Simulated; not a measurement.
## Sn, first-principles data

Sn:
```xyz
2
Lattice="0.0000 3.2706 3.2706 3.2706 0.0000 3.2706 3.2706 3.2706 0.0000" Properties=species:S:1:pos:R:3 pbc="T T T"
Sn     3.2706     3.2706     3.2706
Sn     4.9059     4.9059     4.9059
```

Space group Fd-3m (No. 227), diamond; conventional cell a = 6.5412 Å, b = 6.5412 Å, c = 6.5412 Å, α = 90.00°, β = 90.00°, γ = 90.00°.

Method: plane-wave PAW PBEsol. Structure relaxed to zero pressure with the same functional. Other levels are named where they apply.

### Cell and energy

* **Volume per atom**: 34.99 Å³
* **Density**: 5.63 g/cm³

### Electronic structure

- Electronic character = metallic (no gap)
- Density of states at the Fermi level = 0.04 states/eV per atom (mean over ±0.08 eV)
- Gap with spin–orbit coupling = none (metallic)

### Mechanics

Bulk modulus (Birch–Murnaghan fit): 413 kbar
Pressure derivative B′: 4.9
Elastic constants (relaxed ions, GPa): C11 = 61.7, C12 = 31.2, C44 = 26.7
Mechanical stability: stable (all eigenvalues of C positive)
Hill bulk and shear moduli: 41.4 and 21.3 GPa
Young's modulus: 54.5 GPa
Poisson's ratio: 0.28
Debye temperature from the elastic constants: 197 K

### Phonons

- Highest zone-centre frequency = 181 cm⁻¹
- Zone-centre stability = no imaginary mode at Γ

Measured values beside these (the calculation is for a static lattice, so differences also hold thermal and zero-point effects unless the basis says static lattice):

| quantity | measured | PBEsol | basis and source |
|---|---|---|---|
| gap (eV) | 0.00 | 0.00 (0.00 with spin–orbit coupling) | temperature not stated; as given in arXiv:1807.05623 |
| a (Å) | 6.477 | 6.541 | static lattice; 0 K; static lattice: zero-point anharmonic expansion removed; as given in Daniel Mejia-Rodriguez, S. B. Trickey, Physical review. B. (2018), arXiv:1807.09216 |
| B₀ (GPa) | 42.8 | 41.3 | static lattice; 0 K; 0 K value with the zero-point phonon effect removed; as given in Daniel Mejia-Rodriguez, S. B. Trickey, Physical review. B. (2018), arXiv:1807.09216 |
| C11 (GPa) | 69.0 | 61.7 | 0 K or low temperature; as given in arXiv:2110.11888 |
| C12 (GPa) | 29.3 | 31.2 | 0 K or low temperature; as given in arXiv:2110.11888 |
| C44 (GPa) | 36.2 | 26.7 | 0 K or low temperature; as given in arXiv:2110.11888 |

This is a known low-temperature phase of the composition, computed here at zero pressure and temperature. Symmetry was held in the PBEsol relaxation. As this level gives no gap, shear constants depend on the k-mesh and smearing (Fermi–Dirac, 0.1 eV here). As this level gives no gap, phonon frequencies hold no LO–TO term and depend on the k-mesh and smearing (Fermi–Dirac, 0.1 eV here). Scalar-relativistic: spin–orbit coupling is off unless named, which matters more the heavier the elements.

Potentials: the earlier of the program's two PAW sets. The files were generated under PBE; for other functionals the program regenerates the frozen cores, and for LDA and PBEsol the local potential too.
